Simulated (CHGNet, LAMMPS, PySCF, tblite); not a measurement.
Ladder of methods for the lattice constant a of diamond-structure Si

Reference value: 5.421 Å (measured, static lattice: zero-point anharmonic expansion removed; as tabulated in Mejia-Rodriguez and Trickey (2018), arXiv:1807.09216).

```json
[
 {"level (code)": "Tersoff Si.tersoff.modc (LAMMPS)", "value (Å)": "5.434"},
 {"level (code)": "GFN2-xTB (tblite)", "value (Å)": "___"},
 {"level (code)": "CHGNet-r²SCAN (CHGNet)", "value (Å)": "5.441"},
 {"level (code)": "PBE (PySCF)", "value (Å)": "5.474 ± 0.02"},
 {"level (code)": "Hartree–Fock (PySCF)", "value (Å)": "5.485 ± 0.02"},
 {"level (code)": "MP2 (PySCF)", "value (Å)": "___"}
]
```

**Question.** Fill in the missing entries.

**Answer.** 
- GFN2-xTB (tblite), value (Å): 5.390
- MP2 (PySCF), value (Å): 5.375 ± 0.02

Errors against the reference: Tersoff Si.tersoff.modc +0.24 %, GFN2-xTB -0.57 %, CHGNet-r²SCAN +0.37 %, PBE +0.98 %, Hartree–Fock +1.18 %, MP2 -0.85 %.

Leaving aside Tersoff Si.tersoff.modc, which can be fitted to such values or carry a doubt: Nearest, and too close to rank with a margin of 0.11 % (twice that across the reference) picked here for doubts on the reference and the settings: CHGNet-r²SCAN (+0.37 %), GFN2-xTB (-0.57 %). Hartree–Fock (+1.18 %), PBE (+0.98 %) and MP2 (-0.85 %) have central values farther off, but their bars of 0.02 Å leave the order among these three open, and MP2 may be as near as GFN2-xTB. By central values, only CHGNet-r²SCAN of these lands within 0.5 %.

A ± on a computed value is a rough bar: the spread of its extrapolation, a floor set from checks against published values, or a statistical error. The bars of the PySCF rows leave out errors from the pseudopotentials, the frozen core and the density fitting, so the true values of these levels, MP2 among them, may lie outside the bars. GFN2-xTB: the method was fitted mainly to molecules. GFN2-xTB: the run uses a supercell at the zone centre in place of a k mesh.

Empirical potentials (Tersoff Si.tersoff.modc) are fitted to chosen data, which need not cover the solid at hand: agreement can be built in, and what lay outside the fit can be far off. Machine-learned potentials (CHGNet-r²SCAN) are trained on DFT data, which may include these solids.

Differences are worked out from the printed values.
